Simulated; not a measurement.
Results of B3LYP (VWN-RPA form) (PAW) for zinc-blende ZnTe.

Numerical settings: plane-wave cutoff 460 eV, 8×8×8 k mesh, Fermi–Dirac smearing 0.01 eV, scalar-relativistic PAW data made under PBE.

The direct gap at Γ against volume; x = 100 ln(V/30.432 Å³). One gap is withheld.

```tsv
V (Å³/atom)	x	gap (eV)
28.910	-5.13	2.328
29.671	-2.53	2.185
30.062	-1.22	2.115
30.432	0.00	2.049
31.193	2.47	1.919
31.953	4.88	?
```

Task: Fit a straight line to the rows shown, give the volume deformation potential and predict the withheld gap.

Result: Means of the 5 rows: x̄ = -1.282, ȳ = 2.1192 eV. Σ(x − x̄)(y − ȳ) = -1.7270 and Σ(x − x̄)² = 32.089, so the slope is -0.0538 eV per unit of x, and dE_g/d ln V = -5.4 eV. At x = 4.88: 2.1192 + (-0.0538) × (4.88 − (-1.282)) = 1.788 eV. The run gives 1.795 eV, 0.007 eV above the line.

Measured, for comparison: band gap 2.43 eV (zero-point renormalisation of 40 meV (experimental, the table's column) added back here, direct; inputs from Miglio et al. (2020), arXiv:2011.12765).

Spin–orbit coupling is not included; with these elements it can move the gap by several tenths of an eV or more.
